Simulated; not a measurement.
Reaction: CH2O2 (SMILES O=CO) → HO (SMILES [OH], doublet) + CHO (SMILES [CH]=O, doublet) (the C-O bond breaks)
Each species at its own B3LYP-D3(BJ)/def2-TZVP minimum, one conformer.

Wanted: bond dissociation energy (enthalpy at 298 K, B3LYP-D3(BJ) rigid-rotor harmonic-oscillator terms), in kcal/mol. Open shells are spin-unrestricted; no spin-orbit coupling. CBS(X,Y): correlation extrapolated as X^-3, Hartree-Fock from the larger set (Q,5: extrapolated as (X+1)exp(-9√X)). A bracket is a step between two methods taken in the basis named. Functionals run without relativity, which enters their misses. 'core' is core correlation in cc-pwCVTZ, 'X2C' scalar relativity in cc-pVTZ-DK, both at CCSD(T).

From measured enthalpies of formation at 298 K: 109.9 kcal/mol (G2/97 table in ASE (Curtiss et al.)). The calculations leave out spin-orbit terms.

Question: How far off this value is PBE/def2-TZVPD, in which direction, and which of these levels come nearer: r2SCAN/def2-TZVPD, B3LYP/def2-TZVPD, PBE0/def2-TZVPD, CCSD(T)/CBS(cc-pVQZ,cc-pV5Z) + core + X2C?

Answer: PBE gives 111.3 kcal/mol, 1.4 kcal/mol above it. Errors of the others: r2SCAN/def2-TZVPD -3.1; B3LYP/def2-TZVPD -5.8; PBE0/def2-TZVPD -1.6; CCSD(T)/CBS(cc-pVQZ,cc-pV5Z) + core + X2C -0.3; CCSD(T)/CBS(cc-pVQZ,cc-pV5Z) + [CCSDT(Q) - CCSD(T)]/cc-pVDZ + core + X2C -0.3 kcal/mol. Nearer than PBE: CCSD(T)/CBS(cc-pVQZ,cc-pV5Z) + core + X2C, CCSD(T)/CBS(cc-pVQZ,cc-pV5Z) + [CCSDT(Q) - CCSD(T)]/cc-pVDZ + core + X2C.
